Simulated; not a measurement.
A calculation on fcc Au returned lattice constant a 4.229 Å, bulk modulus 111 GPa.

For reference: lattice constant a 4.062 Å (measured, static lattice: zero-point anharmonic expansion removed; as tabulated in Mejia-Rodriguez and Trickey (2018), arXiv:1807.09216); bulk modulus 182 GPa (measured, 0 K value with the zero-point phonon effect removed, our sources range from 175 to 182; as tabulated in Mejia-Rodriguez and Trickey (2018), arXiv:1807.09216).

Which level of theory produced these numbers?
A) Hartree–Fock
B) PBE+SOC
C) B3LYP (VWN-RPA form)
D) PBE

C, B3LYP (VWN-RPA form)

The others give: PBE+SOC 4.144 Å, 147 GPa; Hartree–Fock 4.332 Å, 73.2 GPa; PBE 4.158 Å, 139 GPa.

Unless a cell is named, each level is at its own relaxed cell (B3LYP (VWN-RPA form) 18.90, Hartree–Fock 20.33, PBE 17.97, PBE+SOC 17.80 Å³/atom).

Caveats: Hartree–Fock and B3LYP (VWN-RPA form) give a cell volume over a tenth larger than the measured one; all levels were run on the same fcc structure, so this is not a change of phase. The program's density-functional and Hartree–Fock values are scalar-relativistic unless marked +SOC, with PAW data made under PBE.
